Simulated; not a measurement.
# CHOSi (doublet): correlated methods under varied settings at a displaced geometry (v2)

Aim: run CHOSi (doublet) at one geometry under a spread of methods and options, and see what each costs and gives.

Computed with an electronic-structure code, Gaussian basis. Level: the settings change from run to run.

17 further runs of the same task are left out: 5 that didn't finish, 12 set aside as unsound or not needed.

### Step 1. What is computed

The geometry is a PBE0/def2-TZVP stationary point (not a proven minimum) with its atoms shifted at random (size 0.100 Å).

4 atoms, charge 0, spin multiplicity 2.

Atoms are counted from 1 here; the program's logs count them from 0.

Bond lengths: O1–C2 1.349 Å, O1–Si3 1.847 Å, C2–Si3 1.769 Å, C2–H4 1.059 Å. Angles: C2–O1–Si3 65.0°, O1–C2–Si3 71.2°, O1–C2–H4 115.6°, Si3–C2–H4 165.9°, O1–Si3–C2 43.8°.

### Step 2. MP2 on ROHF/cc-pVDZ

The input, in.yaml:

```yaml
crystal:
  periodic: [false, false, false]
  atoms:
    - {symbol: O, position_ang: [0.078175, -0.657440, 0.837755]}
    - {symbol: C, position_ang: [-0.086699, 0.680330, 0.777301]}
    - {symbol: Si, position_ang: [-0.010078, 0.040436, -0.870130]}
    - {symbol: H, position_ang: [0.073030, 1.202171, 1.685144]}
basis:
  gaussian: {orbitals: cc-pVDZ}
magnetization: {spin_polarized: false, initial_magnetization: 1}
correlation: {method: mp2, electrons: valence}
output: {forces: true}
```

Run with:

```sh
> dft run in.yaml --threads 1 --pin off --events-out ev --progress --plain --max-ram 2393MiB
```

Standard output:

```text
Functional definition: HF
  name "HF"
  cite "Fock, Z. Phys. 61, 126 (1930) doi:10.1007/BF01340294"
  parent pbe
  exchange = exact_x
  correlation = 0
488 factors; integrals over basis functions are off by at most 1.1e-3 eV
mean field evaluation 1: about -10940.6800 eV, gradient 2.8e1 eV
mean field evaluation 2: about -10940.7672 eV, gradient 2.8e1 eV
mean field evaluation 4: about -10942.7564 eV, gradient 3.2e0 eV
mean field evaluation 8: about -10942.8011 eV, gradient 2.5e-1 eV
mean field evaluation 16: about -10941.6464 eV, gradient 9.1e0 eV
mean field evaluation 32: about -10942.7890 eV, gradient 9.1e-1 eV
mean field -10942.80275817 eV, -402.1405840646 hartree, gradient 1.0e-6 eV, S^2 0.750000; 3 other end points of the search recorded, 0 dependent functions left out
mean field evaluation 64: about -10942.9152 eV, gradient 6.4e-1 eV
7 core orbitals not correlated: weight in the atoms' cores, before any rotation towards them, 1.000 or more for the frozen orbitals, at most 0.000 for the correlated occupied ones
reference -10942.80275817 eV, -402.1405840646 hartree; 8, 7 occupied and 36, 37 virtual orbitals, 488 factors
second order -10.59664191 eV of doubles, -0.08356150 eV of singles
the calculation of the forces begins
Total energy: -10953.48296158 eV, -402.5330743006 hartree
Atom 0 at     0.078175    -0.657440     0.837755 Å, force     0.027540    -1.058738     1.081442 eV/Å
Atom 1 at    -0.086699     0.680330     0.777301 Å, force     0.394731    -0.622306    -1.116472 eV/Å
Atom 2 at    -0.010078     0.040436    -0.870130 Å, force    -0.256908     0.634036    -1.093555 eV/Å
Atom 3 at     0.073030     1.202171     1.685144 Å, force    -0.165363     1.047007     1.128585 eV/Å
Dipole moment:     0.019991     0.191840     0.024096 e Å
```

Run time: 1.2 s. Hardware: 1 thread of Arm Neoverse V2, shared host.

### Step 3. HF/cc-pVDZ

in.yaml, as its differences from that of step 2:

```diff
@@ -8,5 +8,6 @@
 basis:
-  gaussian: {orbitals: cc-pVDZ}
+  gaussian: {orbitals: cc-pVDZ, point_charges: [{charge: -1.00, position_ang: [3.903, 0.794, 0.041]}]}
 magnetization: {spin_polarized: false, initial_magnetization: 1}
-correlation: {method: mp2, electrons: valence}
-output: {forces: true}
+hamiltonian: {xc: hf}
+scf: {lower_state_search: off}
+output: {forces: true, orbitals: {seedname: orbitals}}
```

The command is unchanged.

Standard output, shortened:

```text
Functional definition: HF
  name "HF"
  cite "Fock, Z. Phys. 61, 126 (1930) doi:10.1007/BF01340294"
  parent pbe
[...]
488 factors; integrals over basis functions are off by at most 1.1e-3 eV
[...]
mean field -10942.99377547 eV, -402.1476038209 hartree, gradient 2.1e-6 eV, S^2 0.750000; 0 other end points of the search recorded, 0 dependent functions left out
[...]
reference -10942.99377547 eV, -402.1476038209 hartree; 15, 14 occupied and 36, 37 virtual orbitals, 488 factors
Total energy: -10942.99377547 eV, -402.1476038209 hartree
Atom 0 at     0.078175    -0.657440     0.837755 Å, force    -0.296248     0.177574    -0.829967 eV/Å
Atom 1 at    -0.086699     0.680330     0.777301 Å, force     0.205679    -1.271196    -0.829821 eV/Å
Atom 2 at    -0.010078     0.040436    -0.870130 Å, force     0.267797     0.172950     1.255805 eV/Å
Atom 3 at     0.073030     1.202171     1.685144 Å, force    -0.025674     0.919435     0.507043 eV/Å
Dipole moment:     0.224947     0.319819    -0.228138 e Å
Checks for a lower state left out: stability, starts, cluster_reference, orbital_swaps, neighbouring_geometries, increment
```

Wall time 0.36 s (1 thread of Arm Neoverse V2, shared host).

### Step 4. BCCD(T) on ROHF/def2-SVP

The input, in.yaml:

```yaml
crystal:
  periodic: [false, false, false]
  atoms:
    - {symbol: O, position_ang: [0.078175, -0.657440, 0.837755]}
    - {symbol: C, position_ang: [-0.086699, 0.680330, 0.777301]}
    - {symbol: Si, position_ang: [-0.010078, 0.040436, -0.870130]}
    - {symbol: H, position_ang: [0.073030, 1.202171, 1.685144]}
basis:
  gaussian: {orbitals: def2-SVP, fitting: {mean_field: def2-universal-jkfit}}
magnetization: {spin_polarized: false, initial_magnetization: 1}
hamiltonian: {pseudopotentials: {relativity: scalar}}
correlation: {method: bccd_t, electrons: outside_noble_gas, diis_vectors: 4}
output: {forces: true}
```

Same command.

Standard output, shortened:

```text
Functional definition: HF
  name "HF"
  cite "Fock, Z. Phys. 61, 126 (1930) doi:10.1007/BF01340294"
  parent pbe
[...]
298 factors; integrals over basis functions are off by at most 2.0e-1 eV
[...]
mean field -10954.15752867 eV, -402.5578641839 hartree, gradient 2.5e-6 eV, S^2 0.750000; 3 other end points of the search recorded, 0 dependent functions left out
[...]
7 core orbitals not correlated: weight in the atoms' cores, before any rotation towards them, 1.000 or more for the frozen orbitals, at most 0.000 for the correlated occupied ones
reference -10954.15752867 eV, -402.5578641839 hartree; 8, 7 occupied and 36, 37 virtual orbitals, 298 factors
second order -10.52992934 eV of doubles, -0.08271730 eV of singles
cycle   1  -10.64088051 eV  change   -2.6e-2 eV  update   1.1e-1
[...]
cycle  23  -11.09415922 eV  change   -2.2e-7 eV  update   3.7e-7
perturbative correction -0.48891396 eV, -0.0179672567 hartree
[...]
Total energy: -10965.74060185 eV, -402.9835342720 hartree
Relativity: scalar
Atom 0 at     0.078175    -0.657440     0.837755 Å, force    -0.046069    -0.510682     0.232320 eV/Å
Atom 1 at    -0.086699     0.680330     0.777301 Å, force     0.341767    -0.838857    -0.849809 eV/Å
Atom 2 at    -0.010078     0.040436    -0.870130 Å, force    -0.174862     0.251450    -0.465109 eV/Å
Atom 3 at     0.073030     1.202171     1.685144 Å, force    -0.120837     1.098089     1.082598 eV/Å
Dipole moment:     0.014460     0.232284    -0.061496 e Å
```

It took 7.5 s on 1 thread of Arm Neoverse V2, shared host.

From the report: correlation -11.5831 eV; largest double amplitude 0.06.

### Step 5. NEVPT4(SD)(5,6)/6-31G

The input, in.yaml:

```yaml
crystal:
  periodic: [false, false, false]
  atoms:
    - {symbol: O, position_ang: [0.078175, -0.657440, 0.837755]}
    - {symbol: C, position_ang: [-0.086699, 0.680330, 0.777301]}
    - {symbol: Si, position_ang: [-0.010078, 0.040436, -0.870130]}
    - {symbol: H, position_ang: [0.073030, 1.202171, 1.685144]}
basis:
  gaussian: {orbitals: 6-31G}
magnetization: {spin_polarized: false, initial_magnetization: 1}
correlation: {method: fic_nevpt4_sd, electrons: valence, active_space: {window: {electrons: 5, orbitals: 6}, states: [{multiplicity: 2, weights: [0.5, 1, 1]}, {multiplicity: 4, weights: [1]}]}}
```

Launched as before.

Standard output, shortened:

```text
Functional definition: HF
  name "HF"
  cite "Fock, Z. Phys. 61, 126 (1930) doi:10.1007/BF01340294"
  parent pbe
[...]
699 factors; integrals over basis functions are off by at most 5.7e-8 eV
[...]
mean field -10939.75089394 eV, -402.0284301230 hartree, gradient 2.8e-6 eV, S^2 0.750000; 3 other end points of the search recorded, 0 dependent functions left out
reference -10939.75089394 eV, -402.0284301230 hartree; 15, 14 occupied and 18, 19 virtual orbitals, 699 factors
state -10940.88483566 eV, -402.0701017125 hartree
state -10939.56982864 eV, -402.0217760957 hartree
state -10938.46979321 eV, -401.9813505394 hartree
state -10940.88483566 eV, -402.0701017125 hartree; corrected -10947.19828309 eV, -402.3021166259 hartree
state -10939.56982864 eV, -402.0217760957 hartree; corrected -10945.53440516 eV, -402.2409702398 hartree
state -10938.46979321 eV, -401.9813505394 hartree; corrected -10944.33322999 eV, -402.1968278665 hartree
[...]
state -10940.79850783 eV, -402.0669292233 hartree; corrected -10947.25232334 eV, -402.3041025686 hartree
state -10938.65485423 eV, -401.9881514063 hartree; corrected -10945.50660952 eV, -402.2399487690 hartree
state -10937.91945814 eV, -401.9611260985 hartree; corrected -10944.13089271 eV, -402.1893921089 hartree
state -10937.33400515 eV, -401.9396110982 hartree
state -10937.33400515 eV, -401.9396110982 hartree; corrected -10943.68435273 eV, -402.1729820670 hartree
state -10940.72360463 eV, -402.0641765813 hartree; corrected -10947.27172883 eV, -402.3048157071 hartree
state -10938.54067311 eV, -401.9839553275 hartree; corrected -10945.51482089 eV, -402.2402505314 hartree
state -10937.99846841 eV, -401.9640296725 hartree; corrected -10944.39072641 eV, -402.1989408211 hartree
state -10937.70869468 eV, -401.9533806844 hartree; corrected -10944.01460755 eV, -402.1851187079 hartree
WARN: the results are in doubt because another end's mean lies 0.093 eV lower, and its corrected mean 0.371 eV higher
Total energy: -10945.01600551 eV, -402.2219194040 hartree
In doubt: another end's mean lies 0.093 eV lower, and its corrected mean 0.371 eV higher
```

Wall time 6.5 s (1 thread of Arm Neoverse V2, shared host).

From the report: 300 determinants; active occupations (of the averaged states) 1.94, 1.41, 0.94, 0.65, 0.06, 0.01. The program marks this result as in doubt; its last lines say why.

### Step 6. HF/cc-pVDZ

The input, in.yaml:

```yaml
crystal:
  periodic: [false, false, false]
  atoms:
    - {symbol: O, position_ang: [0.078175, -0.657440, 0.837755]}
    - {symbol: C, position_ang: [-0.086699, 0.680330, 0.777301]}
    - {symbol: Si, position_ang: [-0.010078, 0.040436, -0.870130]}
    - {symbol: H, position_ang: [0.073030, 1.202171, 1.685144]}
basis:
  gaussian: {orbitals: cc-pVDZ, fitting: {mean_field: def2-universal-jkfit}}
magnetization: {spin_polarized: true, initial_magnetization: 1}
hamiltonian: {xc: hf}
scf: {lower_state_search: off}
output: {orbitals: {seedname: orbitals}}
```

The command is unchanged.

Standard output:

```text
Functional definition: HF
  name "HF"
  cite "Fock, Z. Phys. 61, 126 (1930) doi:10.1007/BF01340294"
  parent pbe
  exchange = exact_x
  correlation = 0
these checks for a lower state are left out or cut short: stability, starts, cluster_reference, orbital_swaps, neighbouring_geometries, increment
298 factors; integrals over basis functions are off by at most 2.1e-1 eV
mean field evaluation 1: about -10940.8428 eV, gradient 2.0e1 eV
mean field evaluation 2: about -10942.0063 eV, gradient 1.5e1 eV
mean field evaluation 4: about -10942.9452 eV, gradient 8.0e-1 eV
mean field evaluation 8: about -10942.9573 eV, gradient 4.7e-5 eV
mean field -10942.95733496 eV, -402.1462646570 hartree, gradient 2.5e-6 eV, S^2 0.773086; 0 other end points of the search recorded, 0 dependent functions left out
reference -10942.95733496 eV, -402.1462646570 hartree; 15, 14 occupied and 36, 37 virtual orbitals, 298 factors
Total energy: -10942.95733496 eV, -402.1462646570 hartree
Checks for a lower state left out: stability, starts, cluster_reference, orbital_swaps, neighbouring_geometries, increment
```

Run time: 0.18 s. Hardware: 1 thread of Arm Neoverse V2, shared host.

From the report: ⟨S²⟩ of the determinant 0.773 (pure doublet: 0.75).

### Step 7. CCSDT on UHF/STO-3G

in.yaml, as its differences from that of step 6:

```diff
@@ -8,6 +8,6 @@
 basis:
-  gaussian: {orbitals: cc-pVDZ, fitting: {mean_field: def2-universal-jkfit}}
+  gaussian: {orbitals: STO-3G}
 magnetization: {spin_polarized: true, initial_magnetization: 1}
-hamiltonian: {xc: hf}
-scf: {lower_state_search: off}
-output: {orbitals: {seedname: orbitals}}
+correlation: {method: ccsdt, electrons: outside_noble_gas, diis_vectors: 12}
+scf: {omitted_lower_state_checks: [cluster_reference]}
+output: {forces: true}
```

The command is unchanged.

Standard output, shortened:

```text
Functional definition: HF
  name "HF"
  cite "Fock, Z. Phys. 61, 126 (1930) doi:10.1007/BF01340294"
  parent pbe
[...]
358 factors; integrals over basis functions are off by at most 4.2e-8 eV
[...]
mean field -10811.36762984 eV, -397.3104321883 hartree, gradient 2.0e-6 eV, S^2 0.807258; 1 other end points of the search recorded, 0 dependent functions left out
7 core orbitals not correlated: weight in the atoms' cores, before any rotation towards them, 1.000 or more for the frozen orbitals, at most 0.000 for the correlated occupied ones
reference -10811.36762984 eV, -397.3104321883 hartree; 8, 7 occupied and 5, 6 virtual orbitals, 358 factors
second order -3.84287581 eV of doubles, -0.00000000 eV of singles
cycle   1  -4.18389625 eV  change   -3.4e-1 eV  update   1.3e-1
[...]
cycle  22  -4.97696959 eV  change    1.5e-7 eV  update   7.2e-7
[...]
Total energy: -10816.34459943 eV, -397.4933324472 hartree
Atom 0 at     0.078175    -0.657440     0.837755 Å, force     0.327558    -3.798952     0.325028 eV/Å
Atom 1 at    -0.086699     0.680330     0.777301 Å, force    -0.085709     1.515148    -2.365685 eV/Å
Atom 2 at    -0.010078     0.040436    -0.870130 Å, force    -0.218479     0.589956     0.252994 eV/Å
Atom 3 at     0.073030     1.202171     1.685144 Å, force    -0.023370     1.693848     1.787663 eV/Å
Dipole moment:     0.014911     0.075040    -0.117465 e Å
Checks for a lower state left out: cluster_reference
```

Run time: 1.9 s. Hardware: 1 thread of Arm Neoverse V2, shared host.

From the report: ⟨S²⟩ of the determinant 0.807 (pure doublet: 0.75); correlation -4.9770 eV; T1 0.063; largest double amplitude 0.11.

### Step 8. NEVPT2(13,8)/STO-3G

The input, in.yaml:

```yaml
crystal:
  periodic: [false, false, false]
  atoms:
    - {symbol: O, position_ang: [0.078175, -0.657440, 0.837755]}
    - {symbol: C, position_ang: [-0.086699, 0.680330, 0.777301]}
    - {symbol: Si, position_ang: [-0.010078, 0.040436, -0.870130]}
    - {symbol: H, position_ang: [0.073030, 1.202171, 1.685144]}
basis:
  gaussian: {orbitals: STO-3G}
magnetization: {spin_polarized: false, initial_magnetization: 1}
correlation: {method: sc_nevpt2, electrons: outside_noble_gas, active_space: {window: {electrons: 13, orbitals: 8}}}
```

Launched as before.

Standard output:

```text
Functional definition: HF
  name "HF"
  cite "Fock, Z. Phys. 61, 126 (1930) doi:10.1007/BF01340294"
  parent pbe
  exchange = exact_x
  correlation = 0
253 factors; integrals over basis functions are off by at most 2.3e-5 eV
mean field evaluation 1: about -10809.0417 eV, gradient 2.2e1 eV
mean field evaluation 2: about -10809.1306 eV, gradient 2.2e1 eV
mean field evaluation 4: about -10811.1881 eV, gradient 1.6e0 eV
mean field evaluation 8: about -10811.2393 eV, gradient 1.3e-1 eV
mean field evaluation 16: about -10809.6038 eV, gradient 9.2e0 eV
mean field -10811.23858272 eV, -397.3056897944 hartree, gradient 8.9e-7 eV, S^2 0.750000; 3 other end points of the search recorded, 0 dependent functions left out
reference -10811.23858272 eV, -397.3056897944 hartree; 15, 14 occupied and 5, 6 virtual orbitals, 253 factors
state -10812.46004235 eV, -397.3505776076 hartree
state -10812.46004235 eV, -397.3505776076 hartree; corrected -10815.14670995 eV, -397.4493108210 hartree
WARN: 1 active orbitals are nearly empty or full. The corrections depend on them more than the energy does, and are more stable in an active space without them
Total energy: -10815.14670995 eV, -397.4493108210 hartree
```

Run time: 0.69 s. Hardware: 1 thread of Arm Neoverse V2, shared host.

From the report: 224 determinants; active occupations 2.00, 2.00, 2.00, 1.99, 1.98, 1.94, 1.02, 0.07. The report marks this result as in doubt.

### Step 9. CCSD on UHF/cc-pVDZ

The input, in.yaml:

```yaml
crystal:
  periodic: [false, false, false]
  atoms:
    - {symbol: O, position_ang: [0.078175, -0.657440, 0.837755]}
    - {symbol: C, position_ang: [-0.086699, 0.680330, 0.777301]}
    - {symbol: Si, position_ang: [-0.010078, 0.040436, -0.870130]}
    - {symbol: H, position_ang: [0.073030, 1.202171, 1.685144]}
basis:
  gaussian: {orbitals: cc-pVDZ, point_charges: [{charge: -1.00, position_ang: [3.910, 0.196, 0.744]}]}
magnetization: {spin_polarized: true, initial_magnetization: 1}
correlation: {method: ccsd, electrons: outside_noble_gas}
scf: {lower_state_search: full}
output: {forces: true}
```

Launched as before.

Standard output, shortened:

```text
Functional definition: HF
  name "HF"
  cite "Fock, Z. Phys. 61, 126 (1930) doi:10.1007/BF01340294"
  parent pbe
[...]
488 factors; integrals over basis functions are off by at most 1.1e-3 eV
[...]
mean field -10943.05876559 eV, -402.1499921637 hartree, gradient 1.7e-6 eV, S^2 0.773119; 11 other end points of the search recorded, 0 dependent functions left out
7 core orbitals not correlated: weight in the atoms' cores, before any rotation towards them, 1.000 or more for the frozen orbitals, at most 0.000 for the correlated occupied ones
reference -10943.05876559 eV, -402.1499921637 hartree; 8, 7 occupied and 36, 37 virtual orbitals, 488 factors
second order -10.42597432 eV of doubles, -0.00000000 eV of singles
cycle   1  -10.51385916 eV  change   -8.8e-2 eV  update   1.1e-1
[...]
cycle  21  -11.04539121 eV  change    3.7e-7 eV  update   3.1e-7
[...]
Total energy: -10954.10415680 eV, -402.5559028039 hartree
Atom 0 at     0.078175    -0.657440     0.837755 Å, force    -0.143677    -0.733612     0.360290 eV/Å
Atom 1 at    -0.086699     0.680330     0.777301 Å, force     0.141205    -0.701881    -0.817174 eV/Å
Atom 2 at    -0.010078     0.040436    -0.870130 Å, force     0.053815     0.306841    -0.535754 eV/Å
Atom 3 at     0.073030     1.202171     1.685144 Å, force     0.034559     1.093579     1.055191 eV/Å
Dipole moment:     0.211203     0.224139    -0.007414 e Å
```

Run time: 7 s. Hardware: 1 thread of Arm Neoverse V2, shared host.

From the report: ⟨S²⟩ of the determinant 0.773 (pure doublet: 0.75); correlation -11.0454 eV; T1 0.037; largest double amplitude 0.06.

### Step 10. HF/cc-pVDZ

The input, in.yaml:

```yaml
crystal:
  periodic: [false, false, false]
  atoms:
    - {symbol: O, position_ang: [0.078175, -0.657440, 0.837755]}
    - {symbol: C, position_ang: [-0.086699, 0.680330, 0.777301]}
    - {symbol: Si, position_ang: [-0.010078, 0.040436, -0.870130]}
    - {symbol: H, position_ang: [0.073030, 1.202171, 1.685144]}
basis:
  gaussian: {orbitals: cc-pVDZ}
magnetization: {spin_polarized: true, initial_magnetization: 1}
hamiltonian: {xc: hf}
accuracy: high
scf: {lower_state_search: light}
output: {orbitals: {seedname: orbitals}}
```

Same command.

Standard output:

```text
Functional definition: HF
  name "HF"
  cite "Fock, Z. Phys. 61, 126 (1930) doi:10.1007/BF01340294"
  parent pbe
  exchange = exact_x
  correlation = 0
1103 factors; integrals over basis functions are off by at most 3.5e-9 eV
mean field evaluation 1: about -10940.7606 eV, gradient 2.0e1 eV
mean field evaluation 2: about -10940.8424 eV, gradient 2.0e1 eV
mean field evaluation 4: about -10942.9022 eV, gradient 2.2e0 eV
mean field evaluation 8: about -10942.9531 eV, gradient 3.5e-1 eV
mean field evaluation 16: about -10942.9595 eV, gradient 3.3e-6 eV
mean field evaluation 32: about -10939.2112 eV, gradient 1.8e1 eV
mean field evaluation 64: about -10942.6605 eV, gradient 1.8e0 eV
mean field evaluation 96: about -10938.0320 eV, gradient 8.8e0 eV
mean field -10942.95954743 eV, -402.1463459638 hartree, gradient 6.9e-8 eV, S^2 0.773079; 0 other end points of the search recorded, 0 dependent functions left out
reference -10942.95954743 eV, -402.1463459638 hartree; 15, 14 occupied and 36, 37 virtual orbitals, 1103 factors
Total energy: -10942.95954743 eV, -402.1463459638 hartree
```

Run time: 1.3 s. Hardware: 1 thread of Arm Neoverse V2, shared host.

From the report: ⟨S²⟩ of the determinant 0.773 (pure doublet: 0.75).

### Step 11. All runs side by side

Where basis and cores are those of an earlier UCCSDT(Q)/cc-pVDZ run (-10954.5274 eV), and the state is the same kind, the miss against it is given. † marks a result that the program doubts.

```csv
level,correlated,functions,energy (eV),from UCCSDT(Q) (meV),time
MP2 on ROHF/cc-pVDZ,valence,51,-10953.4830,1044.5,1.2 s
HF/cc-pVDZ (beside a point charge),,51,-10942.9938,,0.36 s
BCCD(T) on ROHF/def2-SVP (relativity set),outside noble gas,51,-10965.7406,,7.5 s
"NEVPT4(SD)(5,6)/6-31G (mean of several states) †",valence,33,-10945.0160,,6.5 s
HF/cc-pVDZ,,51,-10942.9573,11570.1,0.18 s
CCSDT on UHF/STO-3G,outside noble gas,20,-10816.3446,,1.9 s
"NEVPT2(13,8)/STO-3G †",outside noble gas,20,-10815.1467,,0.69 s
CCSD on UHF/cc-pVDZ (beside a point charge),outside noble gas,51,-10954.1042,,7 s
HF/cc-pVDZ,,51,-10942.9595,11567.9,1.3 s
```

### Step 12. Results

| quantity | value |
| --- | --- |
| runs | 9 |
| quickest | HF/cc-pVDZ, 0.18 s |
| slowest | BCCD(T) on ROHF/def2-SVP (relativity set), 7.5 s |

Total energies in different bases, with other cores or another treatment of relativity can't be set against each other. BCCD(T) on ROHF/def2-SVP (relativity set) took 42 times as long as HF/cc-pVDZ; the jobs differ in more than the method. Hartree-Fock, CASSCF and CASCI lack dynamic correlation by design.
